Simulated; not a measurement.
## YN, first-principles data

YN:
```cif
data_N4Y4
_chemical_formula_sum 'N4 Y4'
_space_group_name_H-M_alt 'Fm-3m'
_space_group_IT_number 225
_space_group_name_Hall '-F 4 2 3'
_cell_length_a 4.89582
_cell_length_b 4.89582
_cell_length_c 4.89582
_cell_angle_alpha 90.000
_cell_angle_beta 90.000
_cell_angle_gamma 90.000
loop_
_atom_site_label
_atom_site_type_symbol
_atom_site_symmetry_multiplicity
_atom_site_Wyckoff_symbol
_atom_site_fract_x
_atom_site_fract_y
_atom_site_fract_z
_atom_site_occupancy
N1 N 4 a 0.00000 0.00000 0.00000 1
Y1 Y 4 b 0.50000 0.50000 0.50000 1
```
(The calculation used a cell of 2 atoms; values per cell refer to that cell.)

Space group Fm-3m (No. 225), rock salt; conventional cell a = b = c = 4.896 Å, α = β = γ = 90.00°.

Method: r²SCAN in a plane-wave PAW code. Geometry: relaxed at this level of theory. Other levels are named where they apply.

### Cell and energy

```
Property                                                      Result
-----------------------------------------------------  -------------
Volume per atom                                             14.67 Å³
Density                                                   5.83 g/cm³
Formation energy from the elements (no fitted shifts)  -1.97 eV/atom
```

### Electronic structure

```
Item                                                                                                                      Result
---------------------------------------------------------------------  ---------------------------------------------------------
Band gap                                                                                                      0.58 eV (indirect)
Valence-band maximum                                                                                                        at Γ
Conduction-band minimum                                                                              at X (3 equivalent valleys)
Smallest direct gap on the standard path                                                                                 0.98 eV
Electron effective mass                                                                    0.15, 0.15, 1.3 mₑ (principal values)
Electron effective mass with spin–orbit coupling                                           0.15, 0.15, 1.3 mₑ (principal values)
Hole effective mass, band 1 of 3 at the edge                             1.1 along [100], 1.1 along [110], 0.49 along [111] (mₑ)
Hole effective mass, band 2 of 3 at the edge                            1.1 along [100], 0.39 along [110], 0.49 along [111] (mₑ)
Hole effective mass, band 3 of 3 at the edge                           0.17 along [100], 0.23 along [110], 0.27 along [111] (mₑ)
Hole effective mass with spin–orbit coupling, band 1 of 2 at the edge   1.1 along [100], 0.61 along [110], 0.49 along [111] (mₑ)
Hole effective mass with spin–orbit coupling, band 2 of 2 at the edge  0.24 along [100], 0.28 along [110], 0.31 along [111] (mₑ)
HSE06 gap on the r²SCAN cell                                                                                             1.10 eV
Gap with spin–orbit coupling                                                                                             0.56 eV
Z2 indices of the occupied bands with spin–orbit coupling                                                                0;(000)
```

### Mechanics

```
Quantity                                                                      Result
--------------------------------------------  --------------------------------------
Bulk modulus (Birch–Murnaghan fit)                                           169 GPa
Pressure derivative B′                                                           4.2
Elastic constants (relaxed ions, GPa)               C11 = 336, C12 = 86.6, C44 = 132
Mechanical stability                          stable (all eigenvalues of C positive)
Hill bulk and shear moduli                                           170 and 129 GPa
Young's modulus                                                              308 GPa
Poisson's ratio                                                                 0.20
Debye temperature from the elastic constants                                   631 K
```

### Dielectric response

```
Item                                                                  Result
--------------------------------------------------------  ------------------
Electronic dielectric constant ε∞ (DFPT)                                9.57
Static dielectric constant ε0 (ions relaxed, cell fixed)                77.0
Born charges (a third of the trace)                       N -4.29, Y +4.29 e
```

### Phonons

```
Item                                                                 Value
--------------------------------------------------  ----------------------
Highest zone-centre frequency (without LO–TO term)               194 cm^-1
Zone-centre stability                               no imaginary mode at Γ
```

### Charges

```
Item                        Value
-------------  ------------------
Bader charges  N -1.97, Y +1.97 e
```

Measured values beside these (the calculation is for a static lattice, so differences also hold thermal and zero-point effects unless the basis says static lattice):

| quantity | measured | r²SCAN | basis and source |
|---|---|---|---|
| a (Å) | 4.877 | 4.896 | temperature not stated; as given in G. Soto, M.G. Moreno-Armenta, A. Reyes-Serrato, Computational Materials Science (2007), arXiv:cond-mat/0703568 |
| ΔH_f (eV/atom) | -1.55 | -1.97 | room temperature; 298 K; as given in Rico Friedrich, Stefano Curtarolo, The Journal of Chemical Physics (2024), arXiv:2310.18187 |

Symmetry was held in the r²SCAN relaxation. No spin polarisation was allowed. The references are the lowest solids computed at this level, not always the standard phases (solids in place of the gases). Spin–orbit coupling is left out wherever it is not named.

Potentials: the later of the program's two PAW sets.
